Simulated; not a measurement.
**Equilibrium lattice constant a of some cubic bcc solids**

Method: PBEsol (PAW). References are measured values corrected to a static lattice. The table is a random draw of 6 from 13 solids with such references.

Values in Å.

```
solid                     reference  PBEsol  error (%)
------------------------  ---------  ------  ---------
bcc K                        5.212¶   5.215      +0.06
bcc Rb                       5.576¶   5.569      -0.13
bcc Cr, run non-magnetic      2.877       ?          ?
bcc Mo                        3.141   3.130      -0.35
bcc Fe                        2.853   2.788      -2.28
bcc Nb                        3.294   3.271      -0.70
```

Problem. Estimate the withheld PBEsol value.

Solution. The errors of the other rows run from -2.28 % to +0.06 %, with a median of -0.35 %; carried to the reference 2.877 it gives 2.867 Å. The run gives 2.815 Å (-2.16 %), -1.81 % from the estimate; the row was drawn at random, and such an estimate is rough. Over these 6 solids the mean error is -0.92 %, the mean absolute error 0.94 % (median 0.52 %), and the worst case bcc Fe at -2.28 %; the value is too low in 5 of 6 cases. Over all 13, from unrounded values, the mean error is -0.97 % and the mean absolute error 0.98 % (median 0.55 %).

All these references are brought to a static lattice.

¶ marks references of a special kind: bcc K, 5.212 Å (measured, low-temperature or extrapolated to 0 K; zero-point anharmonic expansion removed; as tabulated in Csonka et al. (2009), arXiv:0903.4037); bcc Rb, 5.576 Å (measured, low-temperature or extrapolated to 0 K; zero-point anharmonic expansion removed; as tabulated in Csonka et al. (2009), arXiv:0903.4037).

Differences are worked out from the printed values.

Caveats: bcc Cr was run without moments, whereas the real metal has an antiferromagnetic spin-density wave at low temperature, so part of its difference from the reference may come from the missing magnetism. The program's density-functional and Hartree–Fock values are scalar-relativistic unless marked +SOC, with PAW data made under PBE.

The program's runs of these crystals have no spin polarisation, but for bcc Fe.

Density-functional runs with spin start from parallel moments for bcc Fe.

Not in this set, of the bcc solids with a reference value in our tables and a result at some level: 3 for a high-temperature or high-pressure phase. These can be a level's best or worst cases. Solids without a released value at any level aren't counted. Layered and molecular crystals are counted apart. The metals Ce to Yb are counted apart.

References as tabulated in Mejia-Rodriguez and Trickey (2018), arXiv:1807.09216; Csonka et al. (2009), arXiv:0903.4037; Levämäki et al. (2014), arXiv:1402.3671.
